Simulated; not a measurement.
**Mg₂ (triplet): correlated methods under varied settings**

Aim: run Mg₂ (triplet) at one geometry under a spread of methods and options, and see what each costs and gives.

Method: the settings change from run to run; program: unnamed code, Gaussian basis.

18 further runs of the same task are left out: 9 that didn't finish, 9 set aside as unsound or not needed. Runs told in other sessions of the task aren't counted.

### Step 1. The geometry

The geometry is a PBE0/def2-TZVPD stationary point (not a proven minimum) of the parent state, kept for this charge and spin.

2 atoms, charge 0, spin multiplicity 3.

Atoms are counted from 1 here; the program's logs count them from 0.

Bond lengths: Mg1–Mg2 2.707 Å.

### Step 2. MRCISD+Q(2,7)/def2-mTZVP

in.yaml reads:

```yaml
crystal:
  periodic: [false, false, false]
  atoms:
    - {symbol: Mg, position_ang: [0.000000, 0.000000, 0.000000]}
    - {symbol: Mg, position_ang: [0.000000, 0.000000, 2.706600]}
basis:
  gaussian: {orbitals: def2-mTZVP, point_charges: [{charge: 0.50, position_ang: [4.985, -0.675, -0.006]}]}
magnetization: {spin_polarized: false, initial_magnetization: 2}
hamiltonian: {pseudopotentials: {relativity: none}}
correlation: {method: fic_mrcisd_q, electrons: all, active_space: {window: {electrons: 2, orbitals: 7}}}
scf: {lower_state_search: off}
```

Launch:

```sh
$ dft run in.yaml --threads 1 --pin off --events-out ev --progress --plain --max-ram 2393MiB
```

Log:

```text
Functional definition: HF
  name "HF"
  cite "Fock, Z. Phys. 61, 126 (1930) doi:10.1007/BF01340294"
  parent pbe
  exchange = exact_x
  correlation = 0
these checks for a lower state are left out or cut short: stability, starts, cluster_reference, orbital_swaps, neighbouring_geometries, increment
293 factors; integrals over basis functions are off by at most 1.7e-4 eV
mean field evaluation 1: about -10859.4723 eV, gradient 3.5e0 eV
mean field evaluation 2: about -10859.5245 eV, gradient 3.4e0 eV
mean field evaluation 4: about -10860.0174 eV, gradient 6.2e-1 eV
mean field evaluation 8: about -10860.0209 eV, gradient 4.3e-3 eV
mean field -10860.02087043 eV, -399.0984058016 hartree, gradient 4.9e-6 eV, S^2 2.000000; 0 other end points of the search recorded, 0 dependent functions left out
reference -10860.02087043 eV, -399.0984058016 hartree; 13, 11 occupied and 15, 17 virtual orbitals, 293 factors
state -10860.04357960 eV, -399.0992403482 hartree
contracted CI cycle   1: correlation 0.00000000 eV, 0.0000000000 hartree, residual 3.33e1 eV
contracted CI cycle   2: correlation -4.46266536 eV, -0.1639999271 hartree, residual 3.21e0 eV
contracted CI cycle   3: correlation -4.56424257 eV, -0.1677328208 hartree, residual 7.61e-1 eV
contracted CI cycle   4: correlation -4.57200118 eV, -0.1680179445 hartree, residual 2.45e-1 eV
contracted CI cycle   5: correlation -4.57246349 eV, -0.1680349338 hartree, residual 5.28e-2 eV
contracted CI cycle   6: correlation -4.57248828 eV, -0.1680358451 hartree, residual 1.13e-2 eV
contracted CI cycle   7: correlation -4.57248951 eV, -0.1680358902 hartree, residual 3.01e-3 eV
contracted CI cycle   8: correlation -4.57248959 eV, -0.1680358933 hartree, residual 7.95e-4 eV
state -10860.04357960 eV, -399.0992403482 hartree; corrected -10864.82427421 eV, -399.2749276350 hartree
WARN: 1 active orbitals are nearly empty or full. The corrections depend on them more than the energy does, and are more stable in an active space without them
Total energy: -10864.82427421 eV, -399.2749276350 hartree
Checks for a lower state left out: stability, starts, cluster_reference, orbital_swaps, neighbouring_geometries, increment
```

Wall time 0.6 s (1 thread of AMD EPYC 9B45, shared host).

From the report: 49 determinants; active occupations 1.00, 1.00, 0.00, 0.00, 0.00, 0.00, 0.00. The report marks this result as in doubt.

### Step 3. CCSDT on UHF/pcseg-2

in.yaml reads:

```yaml
crystal:
  periodic: [false, false, false]
  atoms:
    - {symbol: Mg, position_ang: [0.000000, 0.000000, 0.000000]}
    - {symbol: Mg, position_ang: [0.000000, 0.000000, 2.706600]}
basis:
  gaussian: {orbitals: pcseg-2, point_charges: [{charge: -1.00, position_ang: [3.966, 0.970, 0.851]}]}
magnetization: {spin_polarized: true, initial_magnetization: 2}
correlation: {method: ccsdt, electrons: outside_noble_gas}
scf: {omitted_lower_state_checks: [cluster_reference]}
```

Same command.

Log:

```text
Functional definition: HF
  name "HF"
  cite "Fock, Z. Phys. 61, 126 (1930) doi:10.1007/BF01340294"
  parent pbe
  exchange = exact_x
  correlation = 0
these checks for a lower state are left out or cut short: cluster_reference
548 factors; integrals over basis functions are off by at most 1.6e-7 eV
mean field evaluation 1: about -10861.3260 eV, gradient 3.3e0 eV
mean field evaluation 2: about -10861.4827 eV, gradient 3.2e0 eV
mean field evaluation 4: about -10861.8616 eV, gradient 1.0e0 eV
mean field evaluation 8: about -10861.9665 eV, gradient 1.8e-1 eV
mean field evaluation 16: about -10861.9696 eV, gradient 3.6e-2 eV
mean field evaluation 32: about -10861.9704 eV, gradient 9.9e-5 eV
mean field evaluation 64: about -10862.1163 eV, gradient 2.0e-6 eV
mean field evaluation 96: about -10862.1162 eV, gradient 8.9e-3 eV
mean field evaluation 128: about -10862.0741 eV, gradient 4.5e-1 eV
mean field -10862.11633532 eV, -399.1754127159 hartree, gradient 2.0e-6 eV, S^2 2.027323; 10 other end points of the search recorded, 0 dependent functions left out
10 core orbitals not correlated: weight in the atoms' cores, before any rotation towards them, 1.000 or more for the frozen orbitals, at most 0.000 for the correlated occupied ones
reference -10862.11633532 eV, -399.1754127159 hartree; 3, 1 occupied and 25, 27 virtual orbitals, 548 factors
second order -0.72081741 eV of doubles, -0.00000000 eV of singles
cycle   1  -0.92430155 eV  change   -2.0e-1 eV  update   6.3e-2
cycle   2  -1.08927445 eV  change   -1.6e-1 eV  update   3.4e-2
cycle   3  -1.10574304 eV  change   -1.6e-2 eV  update   1.2e-2
cycle   4  -1.11247304 eV  change   -6.7e-3 eV  update   4.5e-3
cycle   5  -1.11207244 eV  change    4.0e-4 eV  update   2.2e-3
cycle   6  -1.11141605 eV  change    6.6e-4 eV  update   1.2e-3
cycle   7  -1.11222227 eV  change   -8.1e-4 eV  update   9.0e-4
cycle   8  -1.11215985 eV  change    6.2e-5 eV  update   7.4e-4
cycle   9  -1.11185068 eV  change    3.1e-4 eV  update   6.3e-4
cycle  10  -1.11217952 eV  change   -3.3e-4 eV  update   4.5e-4
cycle  11  -1.11229360 eV  change   -1.1e-4 eV  update   2.5e-4
cycle  12  -1.11223321 eV  change    6.0e-5 eV  update   1.2e-4
cycle  13  -1.11221379 eV  change    1.9e-5 eV  update   4.0e-5
cycle  14  -1.11223127 eV  change   -1.7e-5 eV  update   1.9e-5
cycle  15  -1.11223379 eV  change   -2.5e-6 eV  update   7.3e-6
cycle  16  -1.11223129 eV  change    2.5e-6 eV  update   3.7e-6
cycle  17  -1.11222983 eV  change    1.5e-6 eV  update   1.9e-6
cycle  18  -1.11222963 eV  change    2.0e-7 eV  update   9.8e-7
cycle  19  -1.11223023 eV  change   -5.9e-7 eV  update   6.2e-7
cycle  20  -1.11223032 eV  change   -9.1e-8 eV  update   3.5e-7
Total energy: -10863.22856563 eV, -399.2162864262 hartree
Checks for a lower state left out: cluster_reference
```

It took 0.87 s on 1 thread of AMD EPYC 9B45, shared host.

From the report: ⟨S²⟩ of the determinant 2.027 (pure triplet: 2.00); correlation -1.1122 eV; T1 0.029; largest double amplitude 0.09.

### Step 4. BCCD on UHF/6-31G*

in.yaml reads:

```yaml
crystal:
  periodic: [false, false, false]
  atoms:
    - {symbol: Mg, position_ang: [0.000000, 0.000000, 0.000000]}
    - {symbol: Mg, position_ang: [0.000000, 0.000000, 2.706600]}
basis:
  gaussian: {orbitals: "6-31G*"}
magnetization: {spin_polarized: true, initial_magnetization: 2}
correlation: {method: bccd, electrons: outside_noble_gas, diis_vectors: 12}
scf: {lower_state_search: full}
```

Same command.

Log:

```text
Functional definition: HF
  name "HF"
  cite "Fock, Z. Phys. 61, 126 (1930) doi:10.1007/BF01340294"
  parent pbe
  exchange = exact_x
  correlation = 0
274 factors; integrals over basis functions are off by at most 7.2e-4 eV
mean field evaluation 1: about -10860.7115 eV, gradient 3.0e0 eV
mean field evaluation 2: about -10860.7427 eV, gradient 3.0e0 eV
mean field evaluation 4: about -10861.1184 eV, gradient 9.5e-1 eV
mean field evaluation 8: about -10861.1912 eV, gradient 3.1e-2 eV
mean field evaluation 16: about -10861.2654 eV, gradient 3.1e-2 eV
mean field evaluation 32: about -10861.1913 eV, gradient 6.3e-3 eV
mean field evaluation 64: about -10860.7372 eV, gradient 3.4e0 eV
mean field evaluation 96: about -10861.2509 eV, gradient 3.8e-1 eV
mean field evaluation 128: about -10861.1881 eV, gradient 1.5e-1 eV
mean field evaluation 160: about -10859.3625 eV, gradient 3.1e-3 eV
mean field evaluation 192: about -10858.5164 eV, gradient 2.1e0 eV
mean field evaluation 224: about -10858.4228 eV, gradient 1.6e-1 eV
mean field evaluation 256: about -10858.3958 eV, gradient 1.6e-3 eV
mean field evaluation 288: about -10857.3973 eV, gradient 4.0e0 eV
mean field evaluation 320: about -10859.1269 eV, gradient 1.9e0 eV
mean field evaluation 352: about -10858.3958 eV, gradient 1.2e-1 eV
mean field evaluation 384: about -10857.9524 eV, gradient 8.2e-2 eV
mean field evaluation 416: about -10857.5846 eV, gradient 3.4e-3 eV
mean field evaluation 448: about -10857.5325 eV, gradient 1.9e-4 eV
mean field evaluation 480: about -10859.3544 eV, gradient 3.1e-1 eV
mean field evaluation 512: about -10858.4407 eV, gradient 2.5e-1 eV
mean field evaluation 544: about -10857.9237 eV, gradient 9.2e-1 eV
mean field evaluation 576: about -10861.1866 eV, gradient 2.5e-1 eV
mean field evaluation 608: about -10858.4411 eV, gradient 1.9e-2 eV
mean field evaluation 640: about -10858.8696 eV, gradient 1.2e-1 eV
mean field -10861.26569548 eV, -399.1441522786 hartree, gradient 2.4e-6 eV, S^2 2.131463; 21 other end points of the search recorded, 0 dependent functions left out
determinant -10861.26569548 eV, -399.1441522786 hartree, with singles and doubles -10862.50120702 eV, -399.1895564903 hartree
determinant -10861.19827416 eV, -399.1416745907 hartree, with singles and doubles -10862.42442704 eV, -399.1867348778 hartree
determinant -10861.19125916 eV, -399.1414167942 hartree, with singles and doubles -10862.56243211 eV, -399.1918064707 hartree
determinant -10859.36247449 eV, -399.0742101973 hartree, with singles and doubles -10860.83393863 eV, -399.1282855070 hartree
determinant -10858.93159824 eV, -399.0583757871 hartree, with singles and doubles -10860.56432777 eV, -399.1183774905 hartree
determinant -10858.44380129 eV, -399.0404495800 hartree, with singles and doubles -10860.65265309 eV, -399.1216233862 hartree
determinant -10858.39577106 eV, -399.0386845014 hartree, with singles and doubles -10860.42651688 eV, -399.1133130338 hartree
determinant -10857.95252291 eV, -399.0223954324 hartree, with singles and doubles -10859.54077903 eV, -399.0807627682 hartree
determinant -10861.26569548 eV, -399.1441522786 hartree, with singles and doubles -10862.56029132 eV, -399.1917277981 hartree
determinant -10861.19827416 eV, -399.1416745907 hartree, with singles and doubles -10862.42505641 eV, -399.1867580068 hartree
determinant -10861.19125916 eV, -399.1414167942 hartree, with singles and doubles -10862.56671708 eV, -399.1919639403 hartree
10 core orbitals not correlated: weight in the atoms' cores, before any rotation towards them, 1.000 or more for the frozen orbitals, at most 0.000 for the correlated occupied ones
reference -10861.19125916 eV, -399.1414167942 hartree; 3, 1 occupied and 25, 27 virtual orbitals, 274 factors
second order -0.87739953 eV of doubles, -0.00000000 eV of singles
cycle   1  -1.38057721 eV  change   -5.1e-3 eV  update   1.2e-2
cycle   2  -1.37103308 eV  change    9.5e-3 eV  update   5.1e-3
cycle   3  -1.36896696 eV  change    2.1e-3 eV  update   2.4e-3
cycle   4  -1.36986640 eV  change   -9.0e-4 eV  update   8.6e-4
cycle   5  -1.37026319 eV  change   -4.0e-4 eV  update   3.4e-4
cycle   6  -1.37036051 eV  change   -9.7e-5 eV  update   1.5e-4
cycle   7  -1.37038275 eV  change   -2.2e-5 eV  update   6.4e-5
cycle   8  -1.37038804 eV  change   -5.3e-6 eV  update   2.8e-5
cycle   9  -1.37038829 eV  change   -2.5e-7 eV  update   1.0e-5
cycle  10  -1.37038821 eV  change    8.9e-8 eV  update   3.7e-6
Total energy: -10862.56164736 eV, -399.1917776318 hartree
```

Run time: 1.1 s. Hardware: 1 thread of AMD EPYC 9B45, shared host.

From the report: ⟨S²⟩ of the determinant 2.157 (pure triplet: 2.00); correlation -1.3704 eV; largest double amplitude 0.10.

### Step 5. BCCD on ROHF/pcseg-2

in.yaml reads:

```yaml
crystal:
  periodic: [false, false, false]
  atoms:
    - {symbol: Mg, position_ang: [0.000000, 0.000000, 0.000000]}
    - {symbol: Mg, position_ang: [0.000000, 0.000000, 2.706600]}
basis:
  gaussian: {orbitals: pcseg-2}
magnetization: {spin_polarized: false, initial_magnetization: 2}
correlation: {method: bccd, electrons: outside_noble_gas}
accuracy: high
```

Same command.

Log:

```text
Functional definition: HF
  name "HF"
  cite "Fock, Z. Phys. 61, 126 (1930) doi:10.1007/BF01340294"
  parent pbe
  exchange = exact_x
  correlation = 0
610 factors; integrals over basis functions are off by at most 3.5e-9 eV
mean field evaluation 1: about -10861.0088 eV, gradient 3.5e0 eV
mean field evaluation 2: about -10861.1235 eV, gradient 3.5e0 eV
mean field evaluation 4: about -10861.3045 eV, gradient 2.4e-1 eV
mean field evaluation 8: about -10861.3069 eV, gradient 5.2e-2 eV
mean field evaluation 16: about -10861.3069 eV, gradient 1.4e-5 eV
mean field evaluation 32: about -10861.3364 eV, gradient 3.4e-1 eV
mean field evaluation 64: about -10861.3167 eV, gradient 2.3e-2 eV
mean field evaluation 96: about -10861.3069 eV, gradient 1.3e-8 eV
mean field evaluation 128: about -10861.3069 eV, gradient 4.5e-3 eV
mean field evaluation 160: about -10859.0289 eV, gradient 2.0e0 eV
mean field evaluation 192: about -10858.6432 eV, gradient 5.5e-1 eV
mean field evaluation 224: about -10858.3034 eV, gradient 2.0e-3 eV
mean field evaluation 256: about -10861.5742 eV, gradient 7.1e-4 eV
mean field evaluation 288: about -10859.2809 eV, gradient 1.5e0 eV
mean field evaluation 320: about -10858.7105 eV, gradient 1.4e-2 eV
mean field evaluation 352: about -10858.3034 eV, gradient 1.5e-3 eV
mean field evaluation 384: about -10861.3069 eV, gradient 4.2e-3 eV
mean field evaluation 416: about -10859.2177 eV, gradient 3.0e-4 eV
mean field evaluation 448: about -10858.7106 eV, gradient 3.7e-2 eV
mean field evaluation 480: about -10858.2962 eV, gradient 5.7e-1 eV
mean field -10861.57424302 eV, -399.1554911914 hartree, gradient 1.9e-8 eV, S^2 2.000000; 14 other end points of the search recorded, 0 dependent functions left out
mean field evaluation 512: about -10861.5655 eV, gradient 2.1e-4 eV
mean field evaluation 544: about -10860.5246 eV, gradient 5.6e0 eV
mean field evaluation 576: about -10861.6083 eV, gradient 2.6e-1 eV
determinant -10861.57424302 eV, -399.1554911914 hartree, with singles and doubles -10862.71491385 eV, -399.1974100712 hartree
determinant -10861.30691693 eV, -399.1456671391 hartree, with singles and doubles -10862.80884663 eV, -399.2008620375 hartree
determinant -10859.29821020 eV, -399.0718485283 hartree, with singles and doubles -10861.07172793 eV, -399.1370241028 hartree
determinant -10859.21774517 eV, -399.0688914927 hartree, with singles and doubles -10860.75229035 eV, -399.1252849882 hartree
determinant -10858.71047173 eV, -399.0502495377 hartree, with singles and doubles -10860.63487268 eV, -399.1209699683 hartree
determinant -10858.64868419 eV, -399.0479788874 hartree, with singles and doubles -10860.91465382 eV, -399.1312517355 hartree
determinant -10858.30340229 eV, -399.0352900119 hartree, with singles and doubles -10859.88228306 eV, -399.0933128099 hartree
determinant -10861.57424302 eV, -399.1554911914 hartree, with singles and doubles -10862.69673313 eV, -399.1967419423 hartree
determinant -10861.30691693 eV, -399.1456671391 hartree, with singles and doubles -10862.80880555 eV, -399.2008605277 hartree
10 core orbitals not correlated: weight in the atoms' cores, before any rotation towards them, 1.000 or more for the frozen orbitals, at most 0.000 for the correlated occupied ones
reference -10861.30691693 eV, -399.1456671391 hartree; 3, 1 occupied and 25, 27 virtual orbitals, 610 factors
second order -1.04875320 eV of doubles, -0.07158951 eV of singles
cycle   1  -1.50775717 eV  change   -5.9e-3 eV  update   5.6e-3
cycle   2  -1.50577842 eV  change    2.0e-3 eV  update   3.1e-3
cycle   3  -1.50532689 eV  change    4.5e-4 eV  update   1.4e-3
cycle   4  -1.50497260 eV  change    3.5e-4 eV  update   6.3e-4
cycle   5  -1.50482677 eV  change    1.5e-4 eV  update   2.3e-4
cycle   6  -1.50477760 eV  change    4.9e-5 eV  update   8.6e-5
cycle   7  -1.50477801 eV  change   -4.2e-7 eV  update   3.4e-5
cycle   8  -1.50478230 eV  change   -4.3e-6 eV  update   1.3e-5
cycle   9  -1.50478337 eV  change   -1.1e-6 eV  update   5.1e-6
cycle  10  -1.50478340 eV  change   -2.9e-8 eV  update   1.6e-6
cycle  11  -1.50478329 eV  change    1.1e-7 eV  update   5.5e-7
cycle  12  -1.50478309 eV  change    2.0e-7 eV  update   1.9e-7
cycle  13  -1.50478307 eV  change    2.4e-8 eV  update   6.9e-8
cycle  14  -1.50478309 eV  change   -2.4e-8 eV  update   3.0e-8
cycle  15  -1.50478307 eV  change    1.7e-8 eV  update   2.4e-8
cycle  16  -1.50478292 eV  change    1.5e-7 eV  update   1.2e-7
cycle  17  -1.50478289 eV  change    2.7e-8 eV  update   4.7e-8
cycle  18  -1.50478288 eV  change    1.9e-8 eV  update   1.8e-8
cycle  19  -1.50478288 eV  change    1.1e-9 eV  update   6.6e-9
cycle  20  -1.50478287 eV  change   1.1e-10 eV  update   2.9e-9
cycle  21  -1.50478288 eV  change  -1.2e-10 eV  update   1.2e-9
cycle  22  -1.50478287 eV  change   2.2e-10 eV  update  4.9e-10
cycle  23  -1.50478287 eV  change   1.7e-10 eV  update  2.4e-10
Total energy: -10862.81169981 eV, -399.2009668897 hartree
```

It took 1.5 s on 1 thread of AMD EPYC 9B45, shared host.

From the report: correlation -1.5048 eV; largest double amplitude 0.11.

### Step 6. CCSDT/pcseg-2

Changes to in.yaml since step 5:

```diff
@@ -8,3 +8,3 @@
 magnetization: {spin_polarized: false, initial_magnetization: 2}
-correlation: {method: bccd, electrons: outside_noble_gas}
-accuracy: high
+hamiltonian: {xc: {name: r2SCAN}}
+correlation: {method: ccsdt, electrons: outside_noble_gas}
```

Same command.

Log:

```text
Functional definition: r2SCAN
  name "r2SCAN"
  cite "Furness, Kaplan, Ning, Perdew & Sun, J. Phys. Chem. Lett. 11, 8208 (2020) doi:10.1021/acs.jpclett.0c02405"
  cite "Furness, Kaplan, Ning, Perdew & Sun, J. Phys. Chem. Lett. 11, 9248 (2020) doi:10.1021/acs.jpclett.0c03077"
  parent r2scan
  parameter k0 = 0.174
  parameter k1 = 0.065
  parameter a1 = 4.9479
  exchange = r2scan_x(k0 = k0, k1 = k1, a1 = a1)
  correlation = r2scan_c
548 factors; integrals over basis functions are off by at most 1.6e-7 eV
mean field evaluation 1: about -10885.3798 eV, gradient 3.7e0 eV
mean field evaluation 2: about -10885.3770 eV, gradient 3.7e0 eV
mean field evaluation 4: about -10885.4466 eV, gradient 6.2e-1 eV
mean field evaluation 8: about -10885.4492 eV, gradient 6.2e-1 eV
mean field evaluation 16: about -10885.4497 eV, gradient 4.3e-6 eV
mean field evaluation 32: about -10885.1835 eV, gradient 1.1e-3 eV
mean field evaluation 64: about -10884.3555 eV, gradient 4.5e0 eV
mean field -10885.44970518 eV, -400.0328982425 hartree, gradient 4.2e-6 eV, S^2 2.000000; 10 other end points of the search recorded, 0 dependent functions left out
mean field evaluation 96: about -10861.4903 eV, gradient 9.5e-1 eV
mean field evaluation 128: about -10861.6118 eV, gradient 4.1e-2 eV
mean field evaluation 160: about -10861.6060 eV, gradient 9.6e-3 eV
10 core orbitals not correlated: weight in the atoms' cores, before any rotation towards them, 1.000 or more for the frozen orbitals, at most 0.000 for the correlated occupied ones
reference -10861.16349329 eV, -399.1403964172 hartree; 3, 1 occupied and 25, 27 virtual orbitals, 548 factors
second order -1.08036584 eV of doubles, -0.11764657 eV of singles
cycle   1  -1.42097278 eV  change   -2.2e-1 eV  update   7.4e-2
cycle   2  -1.62619711 eV  change   -2.1e-1 eV  update   3.8e-2
cycle   3  -1.63219041 eV  change   -6.0e-3 eV  update   1.2e-2
cycle   4  -1.64204054 eV  change   -9.9e-3 eV  update   6.4e-3
cycle   5  -1.64483789 eV  change   -2.8e-3 eV  update   2.6e-3
cycle   6  -1.64339602 eV  change    1.4e-3 eV  update   1.1e-3
cycle   7  -1.64355197 eV  change   -1.6e-4 eV  update   4.6e-4
cycle   8  -1.64384140 eV  change   -2.9e-4 eV  update   1.8e-4
cycle   9  -1.64375578 eV  change    8.6e-5 eV  update   7.1e-5
cycle  10  -1.64375696 eV  change   -1.2e-6 eV  update   2.5e-5
cycle  11  -1.64374626 eV  change    1.1e-5 eV  update   1.0e-5
cycle  12  -1.64374820 eV  change   -1.9e-6 eV  update   3.8e-6
cycle  13  -1.64374778 eV  change    4.2e-7 eV  update   1.6e-6
cycle  14  -1.64374807 eV  change   -2.9e-7 eV  update   7.6e-7
cycle  15  -1.64374816 eV  change   -8.6e-8 eV  update   3.6e-7
Total energy: -10862.80724144 eV, -399.2008030479 hartree
```

Wall time 4.2 s (1 thread of AMD EPYC 9B45, shared host).

From the report: correlation -1.6437 eV; T1 0.036; largest double amplitude 0.14. The orbitals are Kohn-Sham ones, so correlation energy and T1 don't compare with those on Hartree-Fock orbitals.

### Step 7. MP2 on UHF/aug-cc-pVDZ

in.yaml reads:

```yaml
crystal:
  periodic: [false, false, false]
  atoms:
    - {symbol: Mg, position_ang: [0.000000, 0.000000, 0.000000]}
    - {symbol: Mg, position_ang: [0.000000, 0.000000, 2.706600]}
basis:
  gaussian: {orbitals: aug-cc-pVDZ}
magnetization: {spin_polarized: true, initial_magnetization: 2}
correlation: {method: mp2, electrons: outside_noble_gas}
accuracy: high
```

Launched as before.

Log:

```text
Functional definition: HF
  name "HF"
  cite "Fock, Z. Phys. 61, 126 (1930) doi:10.1007/BF01340294"
  parent pbe
  exchange = exact_x
  correlation = 0
971 factors; integrals over basis functions are off by at most 2.9e-9 eV
mean field evaluation 1: about -10861.3192 eV, gradient 3.3e0 eV
mean field evaluation 2: about -10861.3233 eV, gradient 3.3e0 eV
mean field evaluation 4: about -10861.8178 eV, gradient 1.0e0 eV
mean field evaluation 8: about -10861.8962 eV, gradient 5.9e-3 eV
mean field evaluation 16: about -10861.8962 eV, gradient 3.3e-4 eV
mean field evaluation 32: about -10861.9432 eV, gradient 8.0e-1 eV
mean field evaluation 64: about -10861.8851 eV, gradient 2.1e-4 eV
mean field evaluation 96: about -10860.6379 eV, gradient 4.8e0 eV
mean field evaluation 128: about -10861.9594 eV, gradient 3.3e-2 eV
mean field -10861.96634866 eV, -399.1699008080 hartree, gradient 2.4e-8 eV, S^2 2.143845; 15 other end points of the search recorded, 0 dependent functions left out
10 core orbitals not correlated: weight in the atoms' cores, before any rotation towards them, 1.000 or more for the frozen orbitals, at most 0.000 for the correlated occupied ones
reference -10861.96634866 eV, -399.1699008080 hartree; 3, 1 occupied and 41, 43 virtual orbitals, 971 factors
second order -0.77818992 eV of doubles, -0.00000000 eV of singles
Total energy: -10862.74453858 eV, -399.1984987601 hartree
```

It took 1.1 s on 1 thread of AMD EPYC 9B45, shared host.

From the report: ⟨S²⟩ of the determinant 2.144 (pure triplet: 2.00).

[end of part 1 of 2]
